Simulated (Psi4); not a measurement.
# C2H4O (acetaldehyde): M06-L/def2-SVPD

What is the vertical electron affinity of C2H4O (acetaldehyde) at M06-L/def2-SVPD? 

Program for the calculation: Psi4 1.11.

2 further runs of the same task are left out: 2 set aside as unsound or not needed.

**What was measured.**

From NIST CCCBDB, for the gas: dipole moment 2.69 D.

The results are compared with them further down.

## 1. The molecule

C2H4O has 7 atoms, charge 0, and is taken as a singlet. As SMILES, `CC=O`. The shape is that of a PBE0-D4/def2-TZVP optimisation.

Bond lengths: C1–C2 1.494 Å, C2–O3 1.200 Å, C1–H4 1.095 Å, C1–H5 1.089 Å, C1–H6 1.095 Å, C2–H7 1.113 Å. Angles: C1–C2–O3 124.8°, C1–C2–H7 115.0°, O3–C2–H7 120.2°, C2–C1–H4 109.4°, C2–C1–H5 110.9°, C2–C1–H6 109.4°, H4–C1–H5 110.2°, H4–C1–H6 106.5°, H5–C1–H6 110.2°.

## 2. Energy and forces at M06-L/def2-SVPD

Contents of run.py:

```python
import psi4

psi4.set_memory(2200000000)
psi4.set_num_threads(1)
psi4.set_output_file('output.dat', False)

mol = psi4.geometry("""
0 1
C     -0.499870     0.318980    -0.256180
C      0.667960    -0.423170     0.307880
O      1.559240    -0.892950    -0.343730
H     -1.426940    -0.181110     0.041630
H     -0.436060     0.378160    -1.341720
H     -0.535360     1.324010     0.176110
H      0.671030    -0.523920     1.416030
symmetry c1
""")

psi4.set_options({
    'basis': 'def2-SVPD',
    'puream': True,
    'e_convergence': 1e-09,
    'd_convergence': 1e-08,
    'scf_type': 'pk',
    'dft_radial_points': 99,
    'dft_spherical_points': 590,
})

E, wfn = psi4.gradient('M06-L', return_wfn=True)
psi4.oeprop(wfn, 'WIBERG_LOWDIN_INDICES', 'LOWDIN_CHARGES', 'MAYER_INDICES', title='M06-L')
print('gradient / Eh bohr^-1')
print(E.np.round(6))
print(f'energy = {wfn.energy():.10f} Eh')
```

On the command line:

```bash
$ python run.py
```

output.dat:

```text
[...]
  Running in c1 symmetry.
[...]
  Nuclear repulsion =   69.998184062907569
[...]
  Multiplicity = 1
[...]
  Nalpha       = 12
  Nbeta        = 12
[...]
    Number of basis functions: 95
[...]
   @RKS iter   1:  -153.45421775151419   -2.47347e-01   7.54320e-03 ADIIS/DIIS
[...]
   @RKS iter  12:  -153.70351555403323   -1.93268e-12   2.29862e-09 DIIS
[...]
    Orbital Energies [Eh]
    ---------------------
    Doubly Occupied:
       1A    -18.981242     2A    -10.155213     3A    -10.076307
       4A     -1.013819     5A     -0.717453     6A     -0.540733
       7A     -0.446995     8A     -0.417065     9A     -0.406695
      10A     -0.365886    11A     -0.343919    12A     -0.229220
[...]
  @RKS Final Energy:  -153.70351555403323
   => Energetics <=
    Nuclear Repulsion Energy =             69.9981840629075691
    One-Electron Energy =                -346.3989485322914561
    Two-Electron Energy =                 143.5644974175477842
    DFT Exchange-Correlation Energy =     -20.8672485021971283
    Empirical Dispersion Energy =           0.0000000000000000
    VV10 Nonlocal Energy =                  0.0000000000000000
    Total Energy =                       -153.7035155540332312
[...]
 Multipole Moments:
 ------------------------------------------------------------------------------------
     Multipole            Electronic (a.u.)      Nuclear  (a.u.)        Total (a.u.)
 ------------------------------------------------------------------------------------
 L = 1.  Multiply by 2.5417464519 to convert [e a0] to [Debye]
 Dipole X            :          2.8552520           -3.7623327           -0.9070807
 Dipole Y            :         -1.6685134            2.1694872            0.5009739
 Dipole Z            :         -0.2559399            0.6630046            0.4070647
 Magnitude           :                                                    1.1133157
[...]
  -Total Gradient:
     Atom            X                  Y                   Z
    ------   -----------------  -----------------  -----------------
       1       -0.004407216924     0.002802930974    -0.002096164840
       2        0.007006665401    -0.004307834555     0.001760856737
       3       -0.007587511196     0.004046961863     0.005017206707
       4        0.003069177846     0.000534716454    -0.000784655325
       5        0.000482673349    -0.000591685539     0.003416318106
       6        0.001080593793    -0.002831196332    -0.001085455036
       7        0.000356114355     0.000346559982    -0.006236538170
[...]
```

On the terminal:

```text
gradient / Eh bohr^-1
[[-0.004407  0.002803 -0.002096]
 [ 0.007007 -0.004308  0.001761]
 [-0.007588  0.004047  0.005017]
 [ 0.003069  0.000535 -0.000785]
 [ 0.000483 -0.000592  0.003416]
 [ 0.001081 -0.002831 -0.001085]
 [ 0.000356  0.000347 -0.006237]]
energy = -153.7035155540 Eh
```

Wall time 54 s (1 thread of AMD EPYC 7R43 (Zen 3), shared host); peak memory 1.2 GiB.

## 3. The doublet anion, same level

Contents of c2h4o.xyz:

```xyz
7
C2H4O
C     -0.499870     0.318980    -0.256180
C      0.667960    -0.423170     0.307880
O      1.559240    -0.892950    -0.343730
H     -1.426940    -0.181110     0.041630
H     -0.436060     0.378160    -1.341720
H     -0.535360     1.324010     0.176110
H      0.671030    -0.523920     1.416030
```

Contents of job.py:

```python
import psi4

psi4.set_memory('2200 MB')
psi4.set_num_threads(1)
psi4.core.set_output_file('c2h4o.out', False)

with open('c2h4o.xyz') as f:
    atoms = ''.join(f.readlines()[2:])
m = psi4.geometry('-1 2\n' + atoms + 'symmetry c1')

psi4.set_options({
    'basis': 'def2-SVPD',
    'reference': 'uks',
    'puream': True,
    'e_convergence': 1e-09,
    'd_convergence': 1e-08,
    'scf_type': 'pk',
    'dft_radial_points': 99,
    'dft_spherical_points': 590,
    'maxiter': 100,
})

e, wfn = psi4.gradient('m06-l', return_wfn=True)
print('gradient / Eh bohr^-1')
print(e.np.round(6))
print(f'energy = {wfn.energy():.10f} Eh')
```

On the command line:

```bash
$ python job.py
```

c2h4o.out, shortened:

```text
[...]
  Running in c1 symmetry.
[...]
  Nuclear repulsion =   69.998184062907569
[...]
  Multiplicity = 2
[...]
  Nalpha       = 13
  Nbeta        = 12
[...]
    Number of basis functions: 95
[...]
   @UKS iter   1:  -153.15382835309214    5.30428e-02   9.98321e-03 DIIS/ADIIS
[...]
   @UKS iter  20:  -153.63880331633493   -1.42109e-13   2.49343e-09 DIIS
[...]
   @S^2 Observed:                7.552721671E-01
[...]
  @UKS Final Energy:  -153.63880331633493
   => Energetics <=
    Nuclear Repulsion Energy =             69.9981840629075691
    One-Electron Energy =                -352.8482782108774245
    Two-Electron Energy =                 150.3675019248783826
    DFT Exchange-Correlation Energy =     -21.1562110932434670
    Empirical Dispersion Energy =           0.0000000000000000
    VV10 Nonlocal Energy =                  0.0000000000000000
    Total Energy =                       -153.6388033163349291
[...]
 Multipole Moments:
 ------------------------------------------------------------------------------------
     Multipole            Electronic (a.u.)      Nuclear  (a.u.)        Total (a.u.)
 ------------------------------------------------------------------------------------
 L = 1.  Multiply by 2.5417464519 to convert [e a0] to [Debye]
 Dipole X            :          3.1264482           -3.7623327           -0.6358846
 Dipole Y            :         -1.7850369            2.1694872            0.3844503
 Dipole Z            :         -0.7515158            0.6630046           -0.0885112
 Magnitude           :                                                    0.7483218
[...]
  -Total Gradient:
     Atom            X                  Y                   Z
    ------   -----------------  -----------------  -----------------
       1       -0.011025106040     0.007836705289    -0.014467635507
       2        0.086281738877    -0.045189648208    -0.066223652353
       3       -0.107663531918     0.056440649644     0.082121476139
       4        0.018707306353     0.000819889109     0.002739044551
       5        0.000608917689    -0.001017028684     0.007338335173
       6        0.008119229286    -0.017072401986     0.001137000562
       7        0.004974955159    -0.001819938279    -0.012648106289
[...]
```

Standard output:

```text
gradient / Eh bohr^-1
[[-0.011025  0.007837 -0.014468]
 [ 0.086282 -0.04519  -0.066224]
 [-0.107664  0.056441  0.082121]
 [ 0.018707  0.00082   0.002739]
 [ 0.000609 -0.001017  0.007338]
 [ 0.008119 -0.017072  0.001137]
 [ 0.004975 -0.00182  -0.012648]]
energy = -153.6388033163 Eh
```

Run time: 2.3 min. Hardware: 1 thread of AMD EPYC 7R43 (Zen 3), shared host; peak memory 1.2 GiB.

## 4. What came out

At M06-L/def2-SVPD:

| quantity | value |
| --- | --- |
| singlet C2H4O: total energy | -153.70352 Eh |
| singlet C2H4O: dipole moment | 2.83 D |
| singlet C2H4O: HOMO energy | -6.24 eV |
| singlet C2H4O: LUMO energy | -1.59 eV |
| singlet C2H4O: HOMO–LUMO gap | 4.65 eV |
| singlet C2H4O: largest force on an atom | 0.512 eV/Å |
| doublet anion: total energy | -153.63880 Eh |
| doublet anion: HOMO energy (highest over α and β) | 5.01 eV |
| doublet anion: LUMO energy (lowest over α and β) | 5.52 eV |
| doublet anion: ⟨S²⟩ | 0.755 |
| doublet anion: largest force on an atom | 7.544 eV/Å |
| vertical electron affinity (to the doublet anion) | -1.761 eV |

**Reading.** The anion lies 1.76 eV (41 kcal/mol) above the neutral: the electron isn't bound at this level, and such a value depends on the basis. The largest force (singlet C2H4O) is 0.51 eV/Å: the shape isn't a stationary point for this species at this level. At M06-L/def2-SVPD: Experiment gives 2.69 D for the dipole moment (NIST CCCBDB), so the computed value is 0.14 D (5 %) too high. The HOMO (doublet anion) lies at positive energy, 5.01 eV, as semi-local functionals often give for anions; only total energies tell whether the electron is bound.
